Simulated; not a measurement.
# (NaMe)2 ring (C2H6Na2): a spread of methods and bases

Aim: run (NaMe)2 ring (C2H6Na2) under a spread of inputs, and see what each costs and gives.

The runs use an electronic-structure code, Gaussian basis; the settings change from run to run.

### Step 1. The geometry

The geometry comes from an earlier relaxation with r2SCAN-D4/def2-SVP; it is a stationary point, not always the lowest conformer.

10 atoms, charge 0, spin multiplicity 1.

Atoms are counted from 1 here; the program's logs count them from 0.

Bond lengths: Na1–C2 2.469 Å, Na1–C4 2.470 Å, C2–Na3 2.472 Å, C2–H5 1.113 Å, C2–H6 1.115 Å, C2–H7 1.115 Å, Na3–C4 2.472 Å, C4–H8 1.115 Å, C4–H9 1.115 Å, C4–H10 1.113 Å. Angles: C2–Na1–C4 114.3°, Na1–C2–Na3 65.8°, Na1–C2–H5 108.3°, Na1–C2–H6 88.0°, Na1–C2–H7 144.4°, Na3–C2–H5 113.6°, Na3–C2–H6 139.6°, Na3–C2–H7 86.4°, H5–C2–H6 103.3°, H5–C2–H7 103.0°, H6–C2–H7 101.2°, C2–Na3–C4 114.1°, Na1–C4–Na3 65.8°, Na1–C4–H8 143.0°, Na1–C4–H9 87.5°, Na1–C4–H10 109.8°, Na3–C4–H8 86.7°, Na3–C4–H9 141.1° and more.

### Step 2. wB97X/def2-SVPD

Options: a grid of angular degree 47, finite nuclei.

File in.yaml:

```yaml
crystal:
  periodic: [false, false, false]
  atoms:
    - {symbol: Na, position_ang: [-1.336977, 0.034910, -0.071674]}
    - {symbol: C, position_ang: [-0.109259, 0.065790, 2.070267]}
    - {symbol: Na, position_ang: [1.342418, -0.060779, 0.072811]}
    - {symbol: C, position_ang: [0.110803, -0.058038, -2.070417]}
    - {symbol: H, position_ang: [-0.185807, 1.088421, 2.501839]}
    - {symbol: H, position_ang: [-0.972756, -0.470943, 2.527201]}
    - {symbol: H, position_ang: [0.744983, -0.379031, 2.631618]}
    - {symbol: H, position_ang: [0.996032, -0.577675, -2.505218]}
    - {symbol: H, position_ang: [-0.725012, -0.580637, -2.590883]}
    - {symbol: H, position_ang: [0.135585, 0.937982, -2.565544]}
basis:
  gaussian: {orbitals: def2-SVPD, final_grid: {core_spheres: 20, valence_spheres: 16, degree: 47}, nuclear_model: gaussian}
hamiltonian: {xc: {name: wB97X}}
scf: {omitted_lower_state_checks: [starts]}
```

On the command line:

```sh
> dft run in.yaml --threads 4 --pin off --events-out ev --progress --plain --max-ram 3916MiB
```

What it wrote:

```text
Functional definition: wB97X
  name "wB97X"
  cite "Chai & Head-Gordon, J. Chem. Phys. 128, 084106 (2008) doi:10.1063/1.2834918"
  cite "Becke, J. Chem. Phys. 107, 8554 (1997) doi:10.1063/1.475007"
  parameter omega = 0.3/bohr
  parameter cx = 0.157706
  parameter cx1 = 0.726479
  parameter cx2 = 1.04760
  parameter cx3 = -5.70635
  parameter cx4 = 13.2794
  parameter css1 = -4.33879
  parameter css2 = 18.2308
  parameter css3 = -31.7430
  parameter css4 = 17.2901
  parameter cos1 = 2.37031
  parameter cos2 = -11.3995
  parameter cos3 = 6.58405
  parameter cos4 = -3.78132
  # The coefficients of nought are those of the uniform gas.
  exchange = spin_sum(e_x_unif_sr(omega)*poly(b97_u_x, 1 - cx, cx1, cx2, cx3, cx4)) + cx*exact_x_sr(omega)
      + exact_x_lr(omega)
  correlation = spin_sum(e_c_pw_same_spin*poly(b97_u_same, 1, css1, css2, css3, css4))
      + integral(e_c_pw_opposite_spin*poly(b97_u_opposite, 1, cos1, cos2, cos3, cos4))
these checks for a lower state are left out or cut short: starts
1112 factors; their error is unknown
490 factors; integrals over basis functions are off by at most 3.3e-5 eV
mean field evaluation 1: about -10990.7055 eV, gradient 5.3e1 eV
mean field evaluation 2: about -10993.1798 eV, gradient 4.2e1 eV
mean field evaluation 4: about -10997.7944 eV, gradient 2.8e-1 eV
mean field evaluation 8: about -10997.8101 eV, gradient 2.6e-2 eV
mean field -10997.81009701 eV, -404.1620664818 hartree, gradient 4.1e-5 eV, S^2 0.000000; 0 other end points of the search recorded, 0 dependent functions left out
reference -10997.80999049 eV, -404.1620625670 hartree; 20, 20 occupied and 104, 104 virtual orbitals, 1112 factors
Total energy: -10997.80999049 eV, -404.1620625670 hartree
Checks for a lower state left out: starts
```

It took 5.5 s on 4 threads of Intel Xeon at 2.50GHz, shared host.

### Step 3. r2SCAN50/6-31G*

Options: density fitting with def2-universal-jkfit.

Changes to in.yaml since step 2:

```diff
@@ -14,4 +14,5 @@
 basis:
-  gaussian: {orbitals: def2-SVPD, final_grid: {core_spheres: 20, valence_spheres: 16, degree: 47}, nuclear_model: gaussian}
-hamiltonian: {xc: {name: wB97X}}
+  gaussian: {orbitals: "6-31G*", fitting: {mean_field: def2-universal-jkfit}}
+hamiltonian: {xc: {name: r2SCAN50}}
 scf: {omitted_lower_state_checks: [starts]}
+output: {forces: true}
```

The command is unchanged.

What it wrote, shortened:

```text
Functional definition: r2SCAN50
  name "r2SCAN50"
  cite "Bursch, Neugebauer, Ehlert & Grimme, J. Chem. Phys. 156, 134105 (2022) doi:10.1063/5.0086040"
  cite "Furness, Kaplan, Ning, Perdew & Sun, J. Phys. Chem. Lett. 11, 8208 (2020) doi:10.1021/acs.jpclett.0c02405"
  cite "Furness, Kaplan, Ning, Perdew & Sun, J. Phys. Chem. Lett. 11, 9248 (2020) doi:10.1021/acs.jpclett.0c03077"
  parent r2scan
[...]
482 factors; integrals over basis functions are off by at most 1.8e-1 eV
[...]
mean field -10998.44011443 eV, -404.1852191949 hartree, gradient 6.7e-5 eV, S^2 0.000000; 0 other end points of the search recorded, 0 dependent functions left out
[...]
reference -10998.44014332 eV, -404.1852202566 hartree; 20, 20 occupied and 60, 60 virtual orbitals, 482 factors
Total energy: -10998.44014332 eV, -404.1852202566 hartree
Atom 0 at    -1.336977     0.034910    -0.071674 Å, force     0.196197    -0.008926     0.010570 eV/Å
Atom 1 at    -0.109259     0.065790     2.070267 Å, force    -0.048267     0.075405     0.615684 eV/Å
Atom 2 at     1.342418    -0.060779     0.072811 Å, force    -0.194461     0.004324    -0.010321 eV/Å
Atom 3 at     0.110803    -0.058038    -2.070417 Å, force     0.027197     0.039595    -0.620395 eV/Å
Atom 4 at    -0.185807     1.088421     2.501839 Å, force     0.037853    -0.433719    -0.250749 eV/Å
Atom 5 at    -0.972756    -0.470943     2.527201 Å, force     0.345072     0.196181    -0.244438 eV/Å
Atom 6 at     0.744983    -0.379031     2.631618 Å, force    -0.327068     0.159552    -0.282457 eV/Å
Atom 7 at     0.996032    -0.577675    -2.505218 Å, force    -0.348175     0.192292     0.234689 eV/Å
Atom 8 at    -0.725012    -0.580637    -2.590883 Å, force     0.324973     0.194103     0.269427 eV/Å
Atom 9 at     0.135585     0.937982    -2.565544 Å, force    -0.013322    -0.418808     0.277990 eV/Å
Dipole moment:    -0.002235    -0.001162    -0.000035 e Å
Checks for a lower state left out: starts
```

Wall time 2.7 s (4 threads of Intel Xeon at 2.50GHz, shared host).

Largest force 0.622 eV/Å, dipole 0.01 D.

### Step 4. wB97X-V/STO-3G

Options: charge -1, multiplicity 2, a grid of angular degree 47, finite nuclei.

Changes to in.yaml since step 3:

```diff
@@ -14,5 +14,5 @@
 basis:
-  gaussian: {orbitals: "6-31G*", fitting: {mean_field: def2-universal-jkfit}}
-hamiltonian: {xc: {name: r2SCAN50}}
-scf: {omitted_lower_state_checks: [starts]}
-output: {forces: true}
+  gaussian: {orbitals: STO-3G, final_grid: {core_spheres: 20, valence_spheres: 16, degree: 47}, nuclear_model: gaussian}
+total_charge: -1
+magnetization: {spin_polarized: true, initial_magnetization: 1}
+hamiltonian: {xc: {name: wB97X-V}}
```

Same command.

What it wrote, shortened:

```text
Functional definition: wB97X-V
  name "wB97X-V"
  cite "Mardirossian & Head-Gordon, Phys. Chem. Chem. Phys. 16, 9904 (2014) doi:10.1039/C3CP54374A"
  cite "Becke, J. Chem. Phys. 107, 8554 (1997) doi:10.1063/1.475007"
  cite "Vydrov & Van Voorhis, J. Chem. Phys. 133, 244103 (2010) doi:10.1063/1.3521275"
[...]
      + integral(e_c_pw_opposite_spin*poly(b97_u_opposite, cos0, cos1)) + vv10(b, c)
385 factors; integrals over basis functions are off by at most 1.9e-4 eV
176 factors; integrals over basis functions are off by at most 3.2e-6 eV
[...]
mean field -10853.63999793 eV, -398.8639130625 hartree, gradient 9.2e-6 eV, S^2 0.754195; 4 other end points of the search recorded, 0 dependent functions left out
reference -10853.63999692 eV, -398.8639130253 hartree; 21, 20 occupied and 13, 14 virtual orbitals, 385 factors
Total energy: -10853.63999692 eV, -398.8639130253 hartree
```

Run time: 13 s. Hardware: 4 threads of Intel Xeon at 2.50GHz, shared host.

⟨S²⟩ 0.754.

### Step 5. SVWN5/6-31G*

Options: charge +1, multiplicity 2, relativity set to none.

Changes to in.yaml since step 4:

```diff
@@ -14,5 +14,5 @@
 basis:
-  gaussian: {orbitals: STO-3G, final_grid: {core_spheres: 20, valence_spheres: 16, degree: 47}, nuclear_model: gaussian}
-total_charge: -1
+  gaussian: {orbitals: "6-31G*"}
+total_charge: 1
 magnetization: {spin_polarized: true, initial_magnetization: 1}
-hamiltonian: {xc: {name: wB97X-V}}
+hamiltonian: {xc: {name: SVWN5}, pseudopotentials: {relativity: none}}
```

Same command.

What it wrote:

```text
Functional definition: SVWN5
  name "SVWN5"
  cite "Dirac, Proc. Camb. Phil. Soc. 26, 376 (1930) doi:10.1017/S0305004100016108"
  cite "Slater, Phys. Rev. 81, 385 (1951) doi:10.1103/PhysRev.81.385"
  cite "Vosko, Wilk & Nusair, Can. J. Phys. 58, 1200 (1980) doi:10.1139/p80-159"
  exchange = slater_x
  correlation = vwn5_c
1006 factors; their error is unknown
mean field evaluation 1: about -10908.6988 eV, gradient 6.4e1 eV
mean field evaluation 2: about -10869.1077 eV, gradient 8.6e1 eV
mean field evaluation 4: about -10929.0657 eV, gradient 2.3e0 eV
mean field evaluation 8: about -10929.0036 eV, gradient 1.7e-1 eV
mean field evaluation 16: about -10929.0038 eV, gradient 4.6e-5 eV
mean field -10929.00375393 eV, -401.6334800122 hartree, gradient 4.6e-5 eV, S^2 0.755371; 1 other end points of the search recorded, 0 dependent functions left out
reference -10929.00386611 eV, -401.6334841347 hartree; 20, 19 occupied and 60, 61 virtual orbitals, 1006 factors
Total energy: -10929.00386611 eV, -401.6334841347 hartree
```

Wall time 2 s (4 threads of Intel Xeon at 2.50GHz, shared host).

⟨S²⟩ 0.755.

### Step 6. The runs in one table

```
          level  charge  multiplicity  geometry  functions  energy (eV)   time
wB97X/def2-SVPD       0             1   relaxed        124   -10997.810  5.5 s
r2SCAN50/6-31G*       0             1   relaxed         80   -10998.440  2.7 s
 wB97X-V/STO-3G      -1             2   relaxed         34   -10853.640   13 s
   SVWN5/6-31G*       1             2   relaxed         80   -10929.004    2 s
```

### Step 7. What came out

```
                                         quantity                 value
                                             runs                     4
                                         quickest     SVWN5/6-31G*, 2 s
                                          slowest  wB97X-V/STO-3G, 13 s
spread of total energies, same state and geometry                0.6 eV
```

What this shows: Run time spans a factor of 6, from SVWN5/6-31G* to wB97X-V/STO-3G. The jobs differ in tasks and options as well as level. Total energies at one charge and spin differ by 1 eV between levels, so only differences within one level mean anything. At the r2SCAN-D4/def2-SVP geometry and in the same state, runs without warnings or point charges leave forces up to 0.62 eV/Å (r2SCAN50/6-31G*).
